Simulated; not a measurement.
Question: AgF2 in space group Pbca (No. 61; Ag on 4a, F on 8c) is relaxed with plane-wave PAW r²SCAN+D4. What lattice parameters of the conventional cell result?

Answer: a = 5.128 Å, b = 5.610 Å, c = 5.737 Å.

These are the values of the symmetrised cell.

Question: Give the free coordinates with the occupied sites.

Answer: In one choice of origin and axes:

```json
[
 {"atom": "Ag", "site": "4a", "symmetry": "-1", "x": "0.0000", "y": "0.0000", "z": "0.0000"},
 {"atom": "F", "site": "8c", "symmetry": "1", "x": "0.1847", "y": "0.1959", "z": "0.3694"}
]
```

Question: Is it a metal or does it have a gap at this level?

Answer: A gap of 0.73 eV, indirect.

Measured, for comparison: gap (eV) 3.40 [optical gap; temperature not stated; as given in Nimrod Bachar, Kacper Koteras, Jakub Gawraczynski et al., Physical Review Research (2022), arXiv:2105.08862] against 0.73 (no spin–orbit coupling). The calculation is for a static lattice.

The workflow started from a Materials Project entry (that database holds measured and hypothetical structures alike); the Crystallography Open Database files this formula in space group No. 61, but the cells were not matched. Whether it is the stable phase at ambient conditions was not checked. The r²SCAN+D4 relaxation kept the symmetry of its start, as lowered by the spin order; its stability against distortions is not shown here. Magnetic state: antiferromagnetic, the only order run, not a proven ground state. Other orbital occupations within this spin state were not tried. No Hubbard U is applied. Scalar-relativistic: spin–orbit coupling is off unless named, which matters more the heavier the elements.

Potentials: the later of the program's two PAW sets.
